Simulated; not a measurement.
We consider hematite (α-Fe2O3), described by PBE-D4 (plane waves, PAW).

Numerical settings: plane-wave cutoff 500 eV, 10×10×10 k mesh, Fermi–Dirac smearing 0.05 eV, spin-polarised with opposed moments (antiferromagnetic: up, down, up, down on the Fe atoms as listed), scalar-relativistic PAW data made under PBE.

Cell (relaxed at this level; an interatomic distance lies near a switch of the D4 dispersion term, which can move the cell):

```
Fe2O3
1.0
    4.79857    -2.48561     0.01761
    4.79857     2.48561     0.01761
    3.49599     0.00000     4.12103
Fe O
4 6
Cartesian
 11.20790   0.00000   3.55781
  4.66134   0.00000   1.47968
  1.88524   0.00000   0.59845
  8.43181   0.00000   2.67657
  5.02130  -0.94576   3.09959
  5.42478   1.71569   1.82854
  8.07185   0.94576   1.05667
  7.17274   0.76993   3.88905
  7.66837  -1.71569   2.32772
  5.92040  -0.76993   0.26721
```

**Question.** Predict the magnetic moment (largest site, within a sphere) and band gap.

**Answer.** 
* **magnetic moment (largest site, within a sphere)**: 3.26 μB
* **band gap**: 0.52 eV (on the SCF k mesh)

Measured, for comparison: band gap 2.6 eV (temperature not stated, no zero-point or thermal correction, photoemission and inverse photoemission; as tabulated in Parkinson (2016), arXiv:1602.06774). Computed (rounded) less measured: band gap -2.08 eV.

Note: a magnet's gap depends somewhat on the PAW data.

Moments are spin moments.

Static lattice: no zero-point or thermal effects.
